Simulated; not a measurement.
# AlLiH (doublet): trial inputs and their diagnosis at scale of all distances = 1.996

2 inputs are run for AlLiH (doublet) as typed; the log has to tell whether the result can be used and what must change.

Method: the settings change from run to run; program: unnamed code, Gaussian basis.

26 further runs of the same task are left out: 16 for a known fault of the program, 8 that didn't finish, 2 set aside as unsound or not needed. Runs told in other sessions of the task aren't counted.

### 1 What is computed

The geometry derives from a PBE0/def2-TZVP stationary point (not a proven minimum). All distances are scaled together.

3 atoms, charge 0, spin multiplicity 2.

Atoms are counted from 1 here; the program's logs count them from 0.

No contacts short enough for the rule that draws bonds.

### 2 Try 1

in.yaml reads:

```yaml
crystal:
  periodic: [false, false, false]
  atoms:
    - {symbol: Al, position_ang: [0.000000, -0.166019, 0.970848]}
    - {symbol: Li, position_ang: [0.000000, 0.354106, -4.266237]}
    - {symbol: H, position_ang: [0.000000, 2.005675, 3.390056]}
basis:
  gaussian: {orbitals: def2-SVPD}
magnetization: {spin_polarized: false, initial_magnetization: 1}
correlation: {method: sc_nevpt2, electrons: outside_noble_gas, active_space: {window: {electrons: 3, orbitals: 3}, states: [{multiplicity: 2, irrep: T2g, weights: [1]}]}}
scf: {lower_state_search: light}
```

Command:

```bash
dft run in.yaml --threads 1 --pin off --events-out ev --progress --plain --max-ram 2393MiB
```

Standard output:

```text
Functional definition: HF
  name "HF"
  cite "Fock, Z. Phys. 61, 126 (1930) doi:10.1007/BF01340294"
  parent pbe
  exchange = exact_x
  correlation = 0
the irreps are read with x along [0.000, 1.000, 0.000], y along [0.000, 0.000, 1.000] and z along [1.000, 0.000, 0.000] of the geometry given
764 factors; integrals over basis functions are off by at most 1.4e-7 eV
mean field evaluation 1: about -6792.7830 eV, gradient 1.1e1 eV
mean field evaluation 2: about -6792.7834 eV, gradient 1.1e1 eV
mean field evaluation 4: about -6794.3348 eV, gradient 8.6e-1 eV
mean field evaluation 8: about -6794.3527 eV, gradient 2.1e-1 eV
mean field evaluation 16: about -6788.2932 eV, gradient 1.3e1 eV
mean field evaluation 32: about -6791.7946 eV, gradient 5.6e-6 eV
mean field evaluation 64: about -6791.9418 eV, gradient 8.1e0 eV
mean field evaluation 96: about -6793.7956 eV, gradient 1.5e-1 eV
mean field -6794.35363244 eV, -249.6878906137 hartree, gradient 1.5e-6 eV, S^2 0.750000; 6 other end points of the search recorded, 0 dependent functions left out
reference -6794.35363244 eV, -249.6878906137 hartree; 9, 8 occupied and 35, 36 virtual orbitals, 764 factors
Error: the irrep T2g is not accepted for these orbitals, which take A', A'', or 1 to 2
```

Run time: 0.96 s. Hardware: 1 thread of Intel Xeon at 2.60GHz, shared host.

Diagnosis: The run stopped with an error. The symmetry label isn't among those of the (sub)group in which the program labels its orbitals. To mend it, name an irrep that the log lists.

### 3 Try 2

in.yaml reads:

```yaml
crystal:
  periodic: [false, false, false]
  atoms:
    - {symbol: Al, position_ang: [0.000000, -0.166019, 0.970848]}
    - {symbol: Li, position_ang: [0.000000, 0.354106, -4.266237]}
    - {symbol: H, position_ang: [0.000000, 2.005675, 3.390056]}
basis:
  gaussian: {orbitals: def2-mTZVP}
magnetization: {spin_polarized: false, initial_magnetization: 1}
correlation: {method: fic_mrcisd_q, electrons: outside_noble_gas, active_space: {window: {electrons: 3, orbitals: 3}, states: [{multiplicity: 2, irrep: T2g, weights: [1]}]}}
```

Same command.

Standard output:

```text
Functional definition: HF
  name "HF"
  cite "Fock, Z. Phys. 61, 126 (1930) doi:10.1007/BF01340294"
  parent pbe
  exchange = exact_x
  correlation = 0
the irreps are read with x along [0.000, 1.000, 0.000], y along [0.000, 0.000, 1.000] and z along [1.000, 0.000, 0.000] of the geometry given
490 factors; integrals over basis functions are off by at most 2.0e-7 eV
mean field evaluation 1: about -6795.4224 eV, gradient 1.0e1 eV
mean field evaluation 2: about -6795.4261 eV, gradient 1.0e1 eV
mean field evaluation 4: about -6796.7945 eV, gradient 7.4e-1 eV
mean field evaluation 8: about -6796.8086 eV, gradient 2.1e-1 eV
mean field evaluation 16: about -6788.4759 eV, gradient 7.0e0 eV
mean field -6796.80926481 eV, -249.7781334391 hartree, gradient 2.2e-6 eV, S^2 0.750000; 1 other end points of the search recorded, 0 dependent functions left out
reference -6796.80926481 eV, -249.7781334391 hartree; 9, 8 occupied and 24, 25 virtual orbitals, 490 factors
Error: the irrep T2g is not accepted for these orbitals, which take A', A'', or 1 to 2
```

Run time: 0.21 s. Hardware: 1 thread of Intel Xeon at 2.60GHz, shared host.

Diagnosis: The run stopped with an error. The symmetry label isn't among those of the (sub)group in which the program labels its orbitals. Cure: name an irrep that the log lists.

### 4 How the runs ended

```csv
try,level,ended,cause,time
1,"NEVPT2(3,3)/def2-SVPD",stopped by an error,the symmetry label isn't among those of the (sub)group in which the program labels its orbitals,0.96 s
2,"MRCISD+Q(3,3)/def2-mTZVP",stopped by an error,the symmetry label isn't among those of the (sub)group in which the program labels its orbitals,0.21 s
```

2 stopped by an error.
